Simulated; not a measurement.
# BH₂− (singlet): the correlation ladder at distance B1–H2 = 2.307 Å, 6-31++G**, part 2 of 2

Gaussian basis; 6-31++G**, core rule «outside noble gas», up to 1 orbitals frozen.

**9. CCSDTQ on RHF**

Input file in.yaml:

```yaml
crystal:
  periodic: [false, false, false]
  atoms:
    - {symbol: B, position_ang: [0.000000, -0.175791, 0.064717]}
    - {symbol: H, position_ang: [0.000000, 1.276319, -1.727941]}
    - {symbol: H, position_ang: [0.000000, 0.609191, 1.033793]}
basis:
  gaussian: {orbitals: "6-31++G**"}
total_charge: -1
magnetization: {spin_polarized: false}
correlation: {method: ccsdtq, electrons: outside_noble_gas}
```

Command:

```bash
$ dft run in.yaml --threads 1 --pin off --events-out ev --progress --plain --max-ram 2393MiB
```

What it wrote (excerpt; [...] marks lines left out):

```text
Functional definition: HF
  name "HF"
  cite "Fock, Z. Phys. 61, 126 (1930) doi:10.1007/BF01340294"
  parent pbe
[...]
500 factors; integrals over basis functions are off by at most 1.9e-7 eV
[...]
mean field -697.74540839 eV, -25.6416708096 hartree, gradient 9.6e-6 eV, S^2 0.000000; 0 other end points of the search recorded, 0 dependent functions left out; unrestricted orbitals would lower it
1 core orbitals not correlated: weight in the atoms' cores, before any rotation towards them, 1.000 or more for the frozen orbitals, at most 0.000 for the correlated occupied ones
reference -697.74540839 eV, -25.6416708096 hartree; 3, 3 occupied and 27, 27 virtual orbitals, 500 factors
second order -2.36455423 eV of doubles, -0.00000000 eV of singles
cycle   1  -2.83235301 eV  change   -4.7e-1 eV  update   8.8e-2
[...]
cycle  19  -3.32412030 eV  change   -7.5e-7 eV  update   4.2e-7
Total energy: -701.06952869 eV, -25.7638299775 hartree
```

It took 18 s on 1 thread of Arm Neoverse V1, shared host.

From the report: correlation -3.3241 eV; T1 0.036; largest double amplitude 0.13.

**10. CASSCF and MRCISD+Q, 2 electrons in 2 orbitals**

in.yaml: that of step 9 with these lines changed.

```diff
@@ -9,3 +9,2 @@
 total_charge: -1
-magnetization: {spin_polarized: false}
-correlation: {method: ccsdtq, electrons: outside_noble_gas}
+correlation: {method: fic_mrcisd_q, electrons: outside_noble_gas, active_space: {window: {electrons: 2, orbitals: 2}}}
```

The command is unchanged.

What it wrote (excerpt; [...] marks lines left out):

```text
Functional definition: HF
  name "HF"
  cite "Fock, Z. Phys. 61, 126 (1930) doi:10.1007/BF01340294"
  parent pbe
[...]
277 factors; integrals over basis functions are off by at most 8.6e-4 eV
[...]
mean field -697.74536657 eV, -25.6416692727 hartree, gradient 9.5e-6 eV, S^2 0.000000; 0 other end points of the search recorded, 0 dependent functions left out; unrestricted orbitals would lower it
reference -697.74536657 eV, -25.6416692727 hartree; 4, 4 occupied and 27, 27 virtual orbitals, 277 factors
state -698.38243064 eV, -25.6650809456 hartree
contracted CI cycle   1: correlation 0.00000000 eV, 0.0000000000 hartree, residual 1.19e1 eV
contracted CI cycle   2: correlation -2.36796762 eV, -0.0870212048 hartree, residual 2.30e0 eV
contracted CI cycle   3: correlation -2.49102466 eV, -0.0915434678 hartree, residual 8.26e-1 eV
[...]
contracted CI cycle   4: correlation -2.56761400 eV, -0.0943580741 hartree, residual 4.76e-1 eV
contracted CI cycle   5: correlation -2.57339956 eV, -0.0945706897 hartree, residual 1.90e-1 eV
contracted CI cycle   6: correlation -2.57442009 eV, -0.0946081933 hartree, residual 9.13e-2 eV
contracted CI cycle   7: correlation -2.57461095 eV, -0.0946152071 hartree, residual 3.76e-2 eV
contracted CI cycle   8: correlation -2.57464421 eV, -0.0946164296 hartree, residual 1.44e-2 eV
contracted CI cycle   9: correlation -2.57464980 eV, -0.0946166351 hartree, residual 6.07e-3 eV
contracted CI cycle  10: correlation -2.57465080 eV, -0.0946166718 hartree, residual 2.61e-3 eV
contracted CI cycle  11: correlation -2.57465098 eV, -0.0946166782 hartree, residual 1.06e-3 eV
state -698.25209204 eV, -25.6602910902 hartree; corrected -701.05659083 eV, -25.7633545199 hartree
state -698.38243064 eV, -25.6650809456 hartree; corrected -701.09335196 eV, -25.7647054663 hartree
Total energy: -701.09335196 eV, -25.7647054663 hartree
```

It took 0.57 s on 1 thread of Arm Neoverse V1, shared host.

From the report: 4 determinants; active occupations 1.91, 0.09.

**11. CASSCF and NEVPT2, 2 electrons in 2 orbitals**

in.yaml: that of step 10 with these lines changed.

```diff
@@ -9,2 +9,2 @@
 total_charge: -1
-correlation: {method: fic_mrcisd_q, electrons: outside_noble_gas, active_space: {window: {electrons: 2, orbitals: 2}}}
+correlation: {method: sc_nevpt2, electrons: outside_noble_gas, active_space: {window: {electrons: 2, orbitals: 2}}}
```

Same command.

What it wrote (excerpt; [...] marks lines left out):

```text
Functional definition: HF
  name "HF"
  cite "Fock, Z. Phys. 61, 126 (1930) doi:10.1007/BF01340294"
  parent pbe
[...]
277 factors; integrals over basis functions are off by at most 8.6e-4 eV
[...]
mean field -697.74536657 eV, -25.6416692727 hartree, gradient 9.5e-6 eV, S^2 0.000000; 0 other end points of the search recorded, 0 dependent functions left out; unrestricted orbitals would lower it
reference -697.74536657 eV, -25.6416692727 hartree; 4, 4 occupied and 27, 27 virtual orbitals, 277 factors
state -698.38243064 eV, -25.6650809456 hartree
state -698.38243064 eV, -25.6650809456 hartree; corrected -700.32974204 eV, -25.7366433195 hartree
state -698.25209204 eV, -25.6602910902 hartree
state -698.25209204 eV, -25.6602910902 hartree; corrected -700.18457768 eV, -25.7313086277 hartree
state -698.38243064 eV, -25.6650809456 hartree; corrected -700.32974204 eV, -25.7366433195 hartree
Total energy: -700.32974204 eV, -25.7366433195 hartree
```

Wall time 0.24 s (1 thread of Arm Neoverse V1, shared host).

From the report: 4 determinants; active occupations 1.91, 0.09.

**12. CASSCF and MRCISD+Q, 6 electrons in 6 orbitals**

in.yaml: that of step 11 with these lines changed.

```diff
@@ -9,2 +9,2 @@
 total_charge: -1
-correlation: {method: sc_nevpt2, electrons: outside_noble_gas, active_space: {window: {electrons: 2, orbitals: 2}}}
+correlation: {method: fic_mrcisd_q, electrons: outside_noble_gas, active_space: {window: {electrons: 6, orbitals: 6}, shells: [{species: B, l: s, shell: 2}, {species: B, l: p, shell: 2}, {species: H, l: s, shell: 1}]}}
```

Same command.

What it wrote (excerpt; [...] marks lines left out):

```text
Functional definition: HF
  name "HF"
  cite "Fock, Z. Phys. 61, 126 (1930) doi:10.1007/BF01340294"
  parent pbe
[...]
500 factors; integrals over basis functions are off by at most 1.9e-7 eV
[...]
mean field -697.74540839 eV, -25.6416708096 hartree, gradient 9.6e-6 eV, S^2 0.000000; 0 other end points of the search recorded, 0 dependent functions left out; unrestricted orbitals would lower it
reference -697.74540839 eV, -25.6416708096 hartree; 4, 4 occupied and 27, 27 virtual orbitals, 500 factors
state -699.30000444 eV, -25.6988011606 hartree
contracted CI cycle   1: correlation 0.00000000 eV, 0.0000000000 hartree, residual 1.01e1 eV
contracted CI cycle   2: correlation -1.53778351 eV, -0.0565125016 hartree, residual 2.58e0 eV
contracted CI cycle   3: correlation -1.65835651 eV, -0.0609434776 hartree, residual 7.59e-1 eV
contracted CI cycle   4: correlation -1.67228574 eV, -0.0614553674 hartree, residual 3.18e-1 eV
contracted CI cycle   5: correlation -1.67437189 eV, -0.0615320321 hartree, residual 1.23e-1 eV
contracted CI cycle   6: correlation -1.67466411 eV, -0.0615427710 hartree, residual 4.34e-2 eV
contracted CI cycle   7: correlation -1.67470413 eV, -0.0615442415 hartree, residual 1.72e-2 eV
contracted CI cycle   8: correlation -1.67471029 eV, -0.0615444681 hartree, residual 6.05e-3 eV
contracted CI cycle   9: correlation -1.67471107 eV, -0.0615444967 hartree, residual 2.31e-3 eV
contracted CI cycle  10: correlation -1.67471118 eV, -0.0615445008 hartree, residual 8.99e-4 eV
state -699.30000444 eV, -25.6988011606 hartree; corrected -701.05183054 eV, -25.7631795825 hartree
Total energy: -701.05183054 eV, -25.7631795825 hartree
Checks for a lower state left out: starts, orbital_swaps
```

Wall time 0.72 s (1 thread of Arm Neoverse V1, shared host).

From the report: 200 determinants; active occupations 1.98, 1.93, 1.90, 0.09, 0.08, 0.02.

**13. CASSCF and NEVPT2, 6 electrons in 6 orbitals**

Input file in.yaml:

```yaml
crystal:
  periodic: [false, false, false]
  atoms:
    - {symbol: B, position_ang: [0.000000, -0.175791, 0.064717]}
    - {symbol: H, position_ang: [0.000000, 1.276319, -1.727941]}
    - {symbol: H, position_ang: [0.000000, 0.609191, 1.033793]}
basis:
  gaussian: {orbitals: "6-31++G**"}
total_charge: -1
correlation: {method: sc_nevpt2, electrons: outside_noble_gas, active_space: {window: {electrons: 6, orbitals: 6}, shells: [{species: B, l: s, shell: 2}, {species: B, l: p, shell: 2}, {species: H, l: s, shell: 1}]}}
```

Same command.

What it wrote:

```text
Functional definition: HF
  name "HF"
  cite "Fock, Z. Phys. 61, 126 (1930) doi:10.1007/BF01340294"
  parent pbe
  exchange = exact_x
  correlation = 0
500 factors; integrals over basis functions are off by at most 1.9e-7 eV
mean field evaluation 1: about -696.2685 eV, gradient 1.4e1 eV
mean field evaluation 2: about -696.2690 eV, gradient 1.4e1 eV
mean field evaluation 4: about -697.7008 eV, gradient 1.6e0 eV
mean field evaluation 8: about -697.7454 eV, gradient 1.0e-3 eV
mean field evaluation 16: about -697.5742 eV, gradient 4.6e0 eV
mean field -697.74540839 eV, -25.6416708096 hartree, gradient 9.6e-6 eV, S^2 0.000000; 0 other end points of the search recorded, 0 dependent functions left out; unrestricted orbitals would lower it
reference -697.74540839 eV, -25.6416708096 hartree; 4, 4 occupied and 27, 27 virtual orbitals, 500 factors
state -699.30000444 eV, -25.6988011606 hartree
state -699.30000444 eV, -25.6988011606 hartree; corrected -700.49918872 eV, -25.7428703699 hartree
Total energy: -700.49918872 eV, -25.7428703699 hartree
Checks for a lower state left out: starts, orbital_swaps
```

Wall time 0.33 s (1 thread of Arm Neoverse V1, shared host).

From the report: 200 determinants; active occupations 1.98, 1.93, 1.90, 0.09, 0.08, 0.02.

**14. Full CI**

Input file in.yaml:

```yaml
crystal:
  periodic: [false, false, false]
  atoms:
    - {symbol: B, position_ang: [0.000000, -0.175791, 0.064717]}
    - {symbol: H, position_ang: [0.000000, 1.276319, -1.727941]}
    - {symbol: H, position_ang: [0.000000, 0.609191, 1.033793]}
basis:
  gaussian: {orbitals: "6-31++G**"}
total_charge: -1
correlation: {method: fci, electrons: outside_noble_gas}
```

The command is unchanged.

What it wrote:

```text
Functional definition: HF
  name "HF"
  cite "Fock, Z. Phys. 61, 126 (1930) doi:10.1007/BF01340294"
  parent pbe
  exchange = exact_x
  correlation = 0
500 factors; integrals over basis functions are off by at most 1.9e-7 eV
mean field evaluation 1: about -696.2685 eV, gradient 1.4e1 eV
mean field evaluation 2: about -696.2690 eV, gradient 1.4e1 eV
mean field evaluation 4: about -697.7008 eV, gradient 1.6e0 eV
mean field evaluation 8: about -697.7454 eV, gradient 1.0e-3 eV
mean field evaluation 16: about -697.5742 eV, gradient 4.6e0 eV
mean field -697.74540839 eV, -25.6416708096 hartree, gradient 9.6e-6 eV, S^2 0.000000; 0 other end points of the search recorded, 0 dependent functions left out; unrestricted orbitals would lower it
1 core orbitals not correlated: weight in the atoms' cores, before any rotation towards them, 1.000 or more for the frozen orbitals, at most 0.000 for the correlated occupied ones
reference -697.74540839 eV, -25.6416708096 hartree; 3, 3 occupied and 27, 27 virtual orbitals, 500 factors
state -701.06929993 eV, -25.7638215705 hartree
Total energy: -701.06929993 eV, -25.7638215705 hartree
```

Wall time 48 s (1 thread of Arm Neoverse V1, shared host); peak memory 0.87 GiB.

From the report: 8,342,152 determinants, symmetry A'.

**15. Natural occupations**

Natural occupations of the FCI state about the gap (report; correlated orbitals 1 to 10): 1.960, 1.905, 1.862, 0.107, 0.063, 0.032, 0.024, 0.017, 0.009, 0.004. The count of effectively unpaired electrons, Σ n²(2 − n)², is 0.17; a single determinant of this spin has 0.

**16. All levels against the top one**

The yardstick is full CI for this spin, exact in this basis with these frozen cores. Rows without a time come out of other runs: HF, MP2 and CCSD of CCSD(T), CCSDT of CCSDT(Q), CASSCF and MRCISD of the multireference runs. The times of RCCSD(T), UCCSD(T) include forces.

Differences are taken before rounding.

| method | energy from the lowest RHF (kJ/mol) | from FCI (kJ/mol) | time |
| --- | --- | --- | --- |
| RHF | 0.0 | +320.7 |  |
| UHF | -17.8 | +302.9 |  |
| RMP2 | -228.1 | +92.6 |  |
| UMP2 | -218.8 | +101.9 |  |
| CISD | -290.4 | +30.3 | 0.39 s |
| RCCSD | -306.8 | +13.9 |  |
| UCCSD | -305.7 | +15.1 |  |
| RCCSD(T) | -317.3 | +3.4 | 0.45 s |
| UCCSD(T) | -316.4 | +4.3 | 1.8 s |
| BCCD(T) | -317.2 | +3.5 | 0.36 s |
| RCCSDT | -320.4 | +0.3 |  |
| UCCSDT | -320.3 | +0.4 |  |
| RCCSDT(Q) | -320.7 | 0.0 | 1.2 s |
| UCCSDT(Q) | -320.8 | -0.1 | 6 s |
| RCCSDTQ | -320.7 | 0.0 | 18 s |
| CASSCF pair | -61.5 | +259.2 |  |
| NEVPT2 pair | -249.4 | +71.4 | 0.24 s |
| MRCISD pair | -303.9 | +16.8 |  |
| MRCISD+Q pair | -323.0 | -2.3 | 0.57 s |
| CASSCF valence | -150.0 | +170.7 |  |
| NEVPT2 valence | -265.7 | +55.0 | 0.33 s |
| MRCISD valence | -311.6 | +9.1 |  |
| MRCISD+Q valence | -319.0 | +1.7 | 0.72 s |
| FCI | -320.7 | 0 | 48 s |

Among the levels timed on like hardware and quicker than the yardstick, those that no quicker one beats, quickest first: NEVPT2 pair (0.24 s, +71.4 kJ/mol); NEVPT2 valence (0.33 s, +55.0 kJ/mol); BCCD(T) (0.36 s, +3.5 kJ/mol); RCCSD(T) (0.45 s, +3.4 kJ/mol); MRCISD+Q pair (0.57 s, -2.3 kJ/mol); MRCISD+Q valence (0.72 s, +1.7 kJ/mol); RCCSDT(Q) (1.2 s, 0.0 kJ/mol). Runs this short are mostly start-up, so their order is noise.

**17. What came out**

This closing draws on all 2 parts.

| quantity | value |
| --- | --- |
| FCI below the RHF energy | -3.3239 eV |
| RMP2 from FCI | +92.6 kJ/mol |
| UMP2 from FCI | +101.9 kJ/mol |
| RCCSD from FCI | +13.9 kJ/mol |
| RCCSD(T) from FCI | +3.4 kJ/mol |
| UCCSD(T) from FCI | +4.3 kJ/mol |
| RCCSDT(Q) from FCI | 0.0 kJ/mol |
| UCCSDT(Q) from FCI | -0.1 kJ/mol |
| NEVPT2 pair from FCI | +71.4 kJ/mol |
| MRCISD+Q pair from FCI | -2.3 kJ/mol |
| NEVPT2 valence from FCI | +55.0 kJ/mol |
| levels within 1 kcal/mol (43 meV) | RCCSD(T), BCCD(T), RCCSDT, UCCSDT, RCCSDT(Q), UCCSDT(Q), RCCSDTQ, MRCISD+Q pair, MRCISD+Q valence |
| T1 diagnostic | 0.034 |
| effectively unpaired electrons | 0.17 |

RCCSD(T) misses by +3.4 kJ/mol, 1.1 % of the correlation energy. MRCISD+Q pair falls below full CI: the +Q correction isn't variational, and the cores differ from full CI's. One determinant dominates. Of the multireference levels listed MRCISD+Q valence comes nearest in total energy (+1.7 kJ/mol), which doesn't show that its space is the better one. These misses are within one basis, not against nature.
